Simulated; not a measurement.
Results of r²SCAN (plane waves, PAW) for rock-salt BaO.

Numerical settings: plane-wave cutoff 560 eV, 10×10×10 k mesh, Fermi–Dirac smearing 0.01 eV, scalar-relativistic PAW data made under PBE.

The cell has the measured lattice: a = b = c = 5.5400 Å, α = β = γ = 90.00°.

Q: Predict the band gap and Γ–Γ gap.

A: 
band gap: 2.37 eV
Γ–Γ gap: 4.66 eV

Measured, for comparison: band gap 4.4 eV (temperature not stated, not corrected to a static lattice; as tabulated in Abedi et al. (2022), arXiv:2211.14644).

Note: cell and atoms aren't relaxed at this level.

Spin–orbit coupling is not included.

The program is an electronic-structure code.
